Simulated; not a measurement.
# SiNH5 (singlet): correlated methods under varied settings at distance N1–H4 along a hydrogen transfer = 1.339 Å

What do other methods and options give for SiNH5 (singlet) at this geometry, and how long do they take?

Method: the settings change from run to run; program: unnamed code, Gaussian basis.

3 further runs of the same task are left out: 2 that didn't finish, 1 set aside as unsound or not needed.

### 1 What is computed

The geometry derives from fragments relaxed apart (PBE0/def2-TZVP) and kept rigid, so it is no stationary point. A hydrogen atom is moved between rigid fragments.

7 atoms, charge 0, spin multiplicity 1.

Atoms are counted from 1 here; the program's logs count them from 0.

Bond lengths: N1–H2 1.012 Å, N1–H3 1.012 Å, H4–Si5 1.494 Å, Si5–H6 1.526 Å, Si5–H7 1.526 Å. Angles: H2–N1–H3 107.1°, H4–Si5–H6 113.7°, H4–Si5–H7 113.7°, H6–Si5–H7 91.2°.

### 2 CCSD on UHF/cc-pVDZ

Contents of in.yaml:

```yaml
crystal:
  periodic: [false, false, false]
  atoms:
    - {symbol: N, position_ang: [-1.851435, 0.025300, -0.018825]}
    - {symbol: H, position_ang: [-2.148715, 0.993134, -0.018825]}
    - {symbol: H, position_ang: [-2.148714, -0.376999, 0.861435]}
    - {symbol: H, position_ang: [-0.512435, 0.025300, -0.018825]}
    - {symbol: Si, position_ang: [0.981565, 0.025300, -0.018825]}
    - {symbol: H, position_ang: [1.593745, -0.848984, 1.071187]}
    - {symbol: H, position_ang: [1.593745, -0.848984, -1.108837]}
basis:
  gaussian: {orbitals: cc-pVDZ}
magnetization: {spin_polarized: true, initial_magnetization: 0}
correlation: {method: ccsd, electrons: valence}
```

The run is started by

```bash
> dft run in.yaml --threads 1 --pin off --events-out ev --progress --plain --max-ram 2393MiB
```

The log of the run (excerpt; [...] marks lines left out):

```text
Functional definition: HF
  name "HF"
  cite "Fock, Z. Phys. 61, 126 (1930) doi:10.1007/BF01340294"
  parent pbe
[...]
534 factors; integrals over basis functions are off by at most 1.3e-3 eV
[...]
mean field -9419.07853294 eV, -346.1447516047 hartree, gradient 2.8e-6 eV, S^2 0.873202; 8 other end points of the search recorded, 0 dependent functions left out
determinant -9419.07853294 eV, -346.1447516047 hartree, with singles and doubles -9427.54483711 eV, -346.4558825446 hartree
determinant -9416.78561294 eV, -346.0604883490 hartree, with singles and doubles -9426.31488209 eV, -346.4106825310 hartree
determinant -9418.13009258 eV, -346.1098970644 hartree, with singles and doubles -9427.59691611 eV, -346.4577964124 hartree
6 core orbitals not correlated: weight in the atoms' cores, before any rotation towards them, 1.000 or more for the frozen orbitals, at most 0.000 for the correlated occupied ones
reference -9419.07853294 eV, -346.1447516047 hartree; 7, 7 occupied and 44, 44 virtual orbitals, 534 factors
second order -7.20081661 eV of doubles, -0.00000000 eV of singles
cycle   1  -8.46935822 eV  change   -3.1e-3 eV  update   9.0e-3
[...]
cycle  12  -8.50873283 eV  change    1.3e-5 eV  update   1.1e-5
WARN: the results are in doubt because among natural orbitals full CI differs from the method by -0.089 eV
Total energy: -9427.58726577 eV, -346.4574417688 hartree
In doubt: among natural orbitals full CI differs from the method by -0.089 eV
```

It took 5.5 s on 1 thread of Arm Neoverse V2, shared host.

From the report: ⟨S²⟩ of the determinant 0.873 (pure singlet: 0.00); correlation -8.5087 eV; T1 0.047; largest double amplitude 0.08. The determinant is far from a pure spin state, so its energy mixes those of several spin states (harmless only where they are near-degenerate, as at dissociation). Mind the lines of doubt at the end of the log.

### 3 NEVPT2(6,5)/STO-3G

Changes to in.yaml since step 2:

```diff
@@ -11,4 +11,4 @@
 basis:
-  gaussian: {orbitals: cc-pVDZ}
-magnetization: {spin_polarized: true, initial_magnetization: 0}
-correlation: {method: ccsd, electrons: valence}
+  gaussian: {orbitals: STO-3G}
+correlation: {method: sc_nevpt2, electrons: outside_noble_gas, active_space: {window: {electrons: 6, orbitals: 5}, states: [{multiplicity: 1, weights: [1, 0.5]}, {multiplicity: 3, weights: [1]}], root: 0}}
+output: {forces: true}
```

Launched as before.

The log of the run (excerpt; [...] marks lines left out):

```text
Functional definition: HF
  name "HF"
  cite "Fock, Z. Phys. 61, 126 (1930) doi:10.1007/BF01340294"
  parent pbe
[...]
310 factors; integrals over basis functions are off by at most 2.8e-8 eV
[...]
mean field -9306.92152444 eV, -342.0230575652 hartree, gradient 1.8e-6 eV, S^2 0.000000; 0 other end points of the search recorded, 0 dependent functions left out; unrestricted orbitals would lower it
reference -9306.92152444 eV, -342.0230575652 hartree; 13, 13 occupied and 6, 6 virtual orbitals, 310 factors
state -9308.71358364 eV, -342.0889145259 hartree
state -9305.62829915 eV, -341.9755324123 hartree
state -9308.71358364 eV, -342.0889145259 hartree; corrected -9310.46934439 eV, -342.1534375436 hartree
state -9305.62829915 eV, -341.9755324123 hartree; corrected -9307.34332179 eV, -342.0385583320 hartree
state -9308.02909437 eV, -342.0637600093 hartree
[...]
state -9305.62829915 eV, -341.9755324123 hartree; corrected -9307.34332179 eV, -342.0385583320 hartree
state -9308.02909437 eV, -342.0637600093 hartree; corrected -9309.75242522 eV, -342.1270912501 hartree
[...]
Total energy: -9310.46934439 eV, -342.1534375436 hartree
Atom 0 at    -1.851435     0.025300    -0.018825 Å, force     1.019725    -2.927138    -3.682825 eV/Å
Atom 1 at    -2.148715     0.993134    -0.018825 Å, force    -0.168950     2.564324     0.708953 eV/Å
Atom 2 at    -2.148714    -0.376999     0.861435 Å, force    -0.408341    -0.431328     2.588809 eV/Å
Atom 3 at    -0.512435     0.025300    -0.018825 Å, force    -3.467799     0.668311     0.303289 eV/Å
Atom 4 at     0.981565     0.025300    -0.018825 Å, force     5.047791    -1.755444     0.050886 eV/Å
Atom 5 at     1.593745    -0.848984     1.071187 Å, force    -0.994805     0.939423    -0.770389 eV/Å
Atom 6 at     1.593745    -0.848984    -1.108837 Å, force    -1.027621     0.941854     0.801277 eV/Å
Dipole moment:    -0.048388     0.279936     0.273179 e Å
```

It took 0.57 s on 1 thread of Arm Neoverse V2, shared host.

From the report: 100 determinants; active occupations (of the averaged states) 1.98, 1.84, 1.39, 0.76, 0.03.

### 4 MP2 on UHF/cc-pVDZ

Changes to in.yaml since step 3:

```diff
@@ -11,4 +11,5 @@
 basis:
-  gaussian: {orbitals: STO-3G}
-correlation: {method: sc_nevpt2, electrons: outside_noble_gas, active_space: {window: {electrons: 6, orbitals: 5}, states: [{multiplicity: 1, weights: [1, 0.5]}, {multiplicity: 3, weights: [1]}], root: 0}}
+  gaussian: {orbitals: cc-pVDZ, fitting: {mean_field: def2-universal-jkfit}}
+magnetization: {spin_polarized: true, initial_magnetization: 0}
+correlation: {method: mp2, electrons: outside_noble_gas}
 output: {forces: true}
```

Launched as before.

The log of the run (excerpt; [...] marks lines left out):

```text
Functional definition: HF
  name "HF"
  cite "Fock, Z. Phys. 61, 126 (1930) doi:10.1007/BF01340294"
  parent pbe
[...]
295 factors; integrals over basis functions are off by at most 3.7e-1 eV
[...]
mean field -9419.07847465 eV, -346.1447494626 hartree, gradient 4.5e-6 eV, S^2 0.873175; 6 other end points of the search recorded, 0 dependent functions left out
6 core orbitals not correlated: weight in the atoms' cores, before any rotation towards them, 1.000 or more for the frozen orbitals, at most 0.000 for the correlated occupied ones
reference -9419.07847465 eV, -346.1447494626 hartree; 7, 7 occupied and 44, 44 virtual orbitals, 295 factors
second order -7.19038581 eV of doubles, -0.00000000 eV of singles
[...]
Total energy: -9426.26886046 eV, -346.4089912674 hartree
Atom 0 at    -1.851435     0.025300    -0.018825 Å, force     0.585617    -1.350187    -1.378598 eV/Å
Atom 1 at    -2.148715     0.993134    -0.018825 Å, force     0.333206     0.861510     0.313252 eV/Å
Atom 2 at    -2.148714    -0.376999     0.861435 Å, force     0.098242    -0.098880     0.831353 eV/Å
Atom 3 at    -0.512435     0.025300    -0.018825 Å, force    -3.920673     0.624450     0.138306 eV/Å
Atom 4 at     0.981565     0.025300    -0.018825 Å, force     3.738393    -0.866541     0.058802 eV/Å
Atom 5 at     1.593745    -0.848984     1.071187 Å, force    -0.393489     0.425612     0.199853 eV/Å
Atom 6 at     1.593745    -0.848984    -1.108837 Å, force    -0.441297     0.404038    -0.162968 eV/Å
Dipole moment:    -0.132107     0.223000     0.249698 e Å
```

It took 0.93 s on 1 thread of Arm Neoverse V2, shared host.

From the report: ⟨S²⟩ of the determinant 0.873 (pure singlet: 0.00). The determinant is far from a pure spin state, so its energy mixes those of several spin states (harmless only where they are near-degenerate, as at dissociation).

### 5 CCSD on RHF/6-31++G**

Changes to in.yaml since step 4:

```diff
@@ -11,5 +11,5 @@
 basis:
-  gaussian: {orbitals: cc-pVDZ, fitting: {mean_field: def2-universal-jkfit}}
-magnetization: {spin_polarized: true, initial_magnetization: 0}
-correlation: {method: mp2, electrons: outside_noble_gas}
+  gaussian: {orbitals: "6-31++G**"}
+magnetization: {spin_polarized: false}
+correlation: {method: ccsd, electrons: outside_noble_gas}
 output: {forces: true}
```

Same command.

The log of the run (excerpt; [...] marks lines left out):

```text
Functional definition: HF
  name "HF"
  cite "Fock, Z. Phys. 61, 126 (1930) doi:10.1007/BF01340294"
  parent pbe
[...]
657 factors; integrals over basis functions are off by at most 1.7e-3 eV
[...]
mean field -9417.84218692 eV, -346.0993167267 hartree, gradient 2.2e-6 eV, S^2 0.000000; 0 other end points of the search recorded, 0 dependent functions left out; unrestricted orbitals would lower it
6 core orbitals not correlated: weight in the atoms' cores, before any rotation towards them, 1.000 or more for the frozen orbitals, at most 0.000 for the correlated occupied ones
reference -9417.84218692 eV, -346.0993167267 hartree; 7, 7 occupied and 59, 59 virtual orbitals, 657 factors
second order -8.33322505 eV of doubles, -0.00000000 eV of singles
cycle   1  -8.81675974 eV  change   -4.8e-1 eV  update   9.5e-2
[...]
cycle  16  -9.31237255 eV  change    8.2e-7 eV  update   2.3e-6
[...]
Total energy: -9427.15455947 eV, -346.4415401058 hartree
Atom 0 at    -1.851435     0.025300    -0.018825 Å, force     1.186364    -1.309588    -0.705949 eV/Å
Atom 1 at    -2.148715     0.993134    -0.018825 Å, force     0.580531     0.510019     0.114759 eV/Å
Atom 2 at    -2.148714    -0.376999     0.861435 Å, force     0.126216    -0.142243     0.381636 eV/Å
Atom 3 at    -0.512435     0.025300    -0.018825 Å, force    -5.206650     1.108290     0.236985 eV/Å
Atom 4 at     0.981565     0.025300    -0.018825 Å, force     4.134796    -0.699095    -0.082505 eV/Å
Atom 5 at     1.593745    -0.848984     1.071187 Å, force    -0.403906     0.282178    -0.000160 eV/Å
Atom 6 at     1.593745    -0.848984    -1.108837 Å, force    -0.417350     0.250438     0.055233 eV/Å
Dipole moment:     0.037841     0.232053     0.291634 e Å
```

Run time: 4.7 s. Hardware: 1 thread of Arm Neoverse V2, shared host.

From the report: correlation -9.3124 eV; T1 0.022; largest double amplitude 0.17.

### 6 CCSDT on RHF/STO-3G

Changes to in.yaml since step 5:

```diff
@@ -11,5 +11,7 @@
 basis:
-  gaussian: {orbitals: "6-31++G**"}
+  gaussian: {orbitals: STO-3G}
 magnetization: {spin_polarized: false}
-correlation: {method: ccsd, electrons: outside_noble_gas}
+correlation: {method: ccsdt, electrons: valence}
+accuracy: high
+scf: {omitted_lower_state_checks: [cluster_reference]}
 output: {forces: true}
```

The command is unchanged.

The log of the run (excerpt; [...] marks lines left out):

```text
Functional definition: HF
  name "HF"
  cite "Fock, Z. Phys. 61, 126 (1930) doi:10.1007/BF01340294"
  parent pbe
[...]
319 factors; integrals over basis functions are off by at most 1.5e-8 eV
[...]
mean field -9306.92152445 eV, -342.0230575655 hartree, gradient 1.6e-8 eV, S^2 0.000000; 0 other end points of the search recorded, 0 dependent functions left out; unrestricted orbitals would lower it
6 core orbitals not correlated: weight in the atoms' cores, before any rotation towards them, 1.000 or more for the frozen orbitals, at most 0.000 for the correlated occupied ones
reference -9306.92152445 eV, -342.0230575655 hartree; 7, 7 occupied and 6, 6 virtual orbitals, 319 factors
second order -2.92228605 eV of doubles, -0.00000000 eV of singles
cycle   1  -3.62971860 eV  change   -7.1e-1 eV  update   1.0e-1
[...]
cycle  32  -4.40344340 eV  change  -8.8e-10 eV  update  9.5e-10
[...]
Total energy: -9311.32496785 eV, -342.1848811258 hartree
Atom 0 at    -1.851435     0.025300    -0.018825 Å, force     1.356010    -3.236640    -4.196237 eV/Å
Atom 1 at    -2.148715     0.993134    -0.018825 Å, force    -0.328853     3.064253     0.737881 eV/Å
Atom 2 at    -2.148714    -0.376999     0.861435 Å, force    -0.563044    -0.617806     3.063067 eV/Å
Atom 3 at    -0.512435     0.025300    -0.018825 Å, force    -3.494538     0.688526     0.312367 eV/Å
Atom 4 at     0.981565     0.025300    -0.018825 Å, force     4.627890    -1.241399     0.054099 eV/Å
Atom 5 at     1.593745    -0.848984     1.071187 Å, force    -0.781988     0.671766    -0.473442 eV/Å
Atom 6 at     1.593745    -0.848984    -1.108837 Å, force    -0.815476     0.671299     0.502265 eV/Å
Dipole moment:    -0.030232     0.267464     0.269220 e Å
Checks for a lower state left out: cluster_reference
```

Run time: 0.78 s. Hardware: 1 thread of Arm Neoverse V2, shared host.

From the report: correlation -4.4034 eV; T1 0.035; largest double amplitude 0.35.

### 7 NEVPT4(SD)(10,5)/6-31G

Changes to in.yaml since step 6:

```diff
@@ -11,7 +11,4 @@
 basis:
-  gaussian: {orbitals: STO-3G}
-magnetization: {spin_polarized: false}
-correlation: {method: ccsdt, electrons: valence}
-accuracy: high
-scf: {omitted_lower_state_checks: [cluster_reference]}
-output: {forces: true}
+  gaussian: {orbitals: 6-31G}
+correlation: {method: fic_nevpt4_sd, electrons: outside_noble_gas, active_space: {window: {electrons: 10, orbitals: 5}}}
+scf: {lower_state_search: full}
```

The command is unchanged.

The log of the run:

```text
Functional definition: HF
  name "HF"
  cite "Fock, Z. Phys. 61, 126 (1930) doi:10.1007/BF01340294"
  parent pbe
  exchange = exact_x
  correlation = 0
432 factors; integrals over basis functions are off by at most 2.6e-4 eV
mean field evaluation 1: about -9413.0249 eV, gradient 3.1e1 eV
mean field evaluation 2: about -9413.0249 eV, gradient 3.1e1 eV
mean field evaluation 4: about -9415.7904 eV, gradient 2.4e0 eV
mean field evaluation 8: about -9415.8908 eV, gradient 1.4e-1 eV
mean field -9415.89116821 eV, -346.0276181116 hartree, gradient 8.6e-6 eV, S^2 0.000000; 0 other end points of the search recorded, 0 dependent functions left out; unrestricted orbitals would lower it
reference -9415.89116821 eV, -346.0276181116 hartree; 13, 13 occupied and 19, 19 virtual orbitals, 432 factors
state -9415.89116821 eV, -346.0276181116 hartree
state -9415.89116821 eV, -346.0276181116 hartree; corrected -9421.59829099 eV, -346.2373510052 hartree
WARN: 5 active orbitals are nearly empty or full. The corrections depend on them more than the energy does, and are more stable in an active space without them
Total energy: -9421.59829099 eV, -346.2373510052 hartree
```

Run time: 0.57 s. Hardware: 1 thread of Arm Neoverse V2, shared host.

From the report: 1 determinant; active occupations 2.00, 2.00, 2.00, 2.00, 2.00. The report marks this result as in doubt.

### 8 CCSDT on RHF/6-31G*

Changes to in.yaml since step 7:

```diff
@@ -11,4 +11,7 @@
 basis:
-  gaussian: {orbitals: 6-31G}
-correlation: {method: fic_nevpt4_sd, electrons: outside_noble_gas, active_space: {window: {electrons: 10, orbitals: 5}}}
-scf: {lower_state_search: full}
+  gaussian: {orbitals: "6-31G*", point_charges: [{charge: 1.00, position_ang: [6.228, 0.768, 0.732]}]}
+magnetization: {spin_polarized: false}
+hamiltonian: {pseudopotentials: {relativity: scalar}}
+correlation: {method: ccsdt, electrons: outside_noble_gas}
+scf: {lower_state_search: off}
+output: {forces: true}
```

The command is unchanged.

The log of the run (excerpt; [...] marks lines left out):

```text
Functional definition: HF
  name "HF"
  cite "Fock, Z. Phys. 61, 126 (1930) doi:10.1007/BF01340294"
  parent pbe
[...]
821 factors; integrals over basis functions are off by at most 2.4e-7 eV
[...]
mean field -9432.87836310 eV, -346.6518860092 hartree, gradient 2.4e-6 eV, S^2 0.000000; 0 other end points of the search recorded, 0 dependent functions left out; unrestricted orbitals would lower it
6 core orbitals not correlated: weight in the atoms' cores, before any rotation towards them, 1.000 or more for the frozen orbitals, at most 0.000 for the correlated occupied ones
reference -9432.87836310 eV, -346.6518860092 hartree; 7, 7 occupied and 31, 31 virtual orbitals, 821 factors
second order -7.25252446 eV of doubles, -0.00000000 eV of singles
cycle   1  -7.78163883 eV  change   -5.3e-1 eV  update   1.1e-1
[...]
cycle  23  -8.67327028 eV  change    3.1e-7 eV  update   6.9e-7
[...]
Total energy: -9441.55163338 eV, -346.9706228130 hartree
Relativity: scalar
Atom 0 at    -1.851435     0.025300    -0.018825 Å, force     0.480060    -1.517879    -1.240255 eV/Å
Atom 1 at    -2.148715     0.993134    -0.018825 Å, force     0.464681     0.884208     0.226419 eV/Å
Atom 2 at    -2.148714    -0.376999     0.861435 Å, force     0.076414    -0.205417     0.769459 eV/Å
Atom 3 at    -0.512435     0.025300    -0.018825 Å, force    -4.016813     0.825966     0.182867 eV/Å
Atom 4 at     0.981565     0.025300    -0.018825 Å, force     3.611632    -0.080195    -0.035193 eV/Å
Atom 5 at     1.593745    -0.848984     1.071187 Å, force    -0.254024     0.057231     0.225095 eV/Å
Atom 6 at     1.593745    -0.848984    -1.108837 Å, force    -0.348517     0.049611    -0.123626 eV/Å
Dipole moment:    -0.369429     0.178271     0.284948 e Å
Checks for a lower state left out: starts, cluster_reference, orbital_swaps, neighbouring_geometries, increment
```

Wall time 48 s (1 thread of Arm Neoverse V2, shared host); peak memory 0.35 GiB.

From the report: correlation -8.6733 eV; T1 0.031; largest double amplitude 0.29.

### 9 The runs in one table

 † marks a result that the program doubts.

| level | correlated | functions | energy (eV) | time |
| --- | --- | --- | --- | --- |
| CCSD on UHF/cc-pVDZ † | valence | 57 | -9427.5873 | 5.5 s |
| NEVPT2(6,5)/STO-3G (lowest root of an average) | outside noble gas | 19 | -9310.4693 | 0.57 s |
| MP2 on UHF/cc-pVDZ | outside noble gas | 57 | -9426.2689 | 0.93 s |
| CCSD on RHF/6-31++G** | outside noble gas | 72 | -9427.1546 | 4.7 s |
| CCSDT on RHF/STO-3G | valence | 19 | -9311.3250 | 0.78 s |
| NEVPT4(SD)(10,5)/6-31G † | outside noble gas | 32 | -9421.5983 | 0.57 s |
| CCSDT on RHF/6-31G* (beside a point charge, relativity set) | outside noble gas | 44 | -9441.5516 | 48 s |

### 10 What came out

```
quantity                                                              value
    runs                                                                  7
quickest             NEVPT2(6,5)/STO-3G (lowest root of an average), 0.57 s
 slowest  CCSDT on RHF/6-31G* (beside a point charge, relativity set), 48 s
```

Total energies in different bases, with other cores or another treatment of relativity can't be set against each other. CCSDT on RHF/6-31G* (beside a point charge, relativity set) took 84 times as long as NEVPT2(6,5)/STO-3G (lowest root of an average); the jobs differ in more than the method.
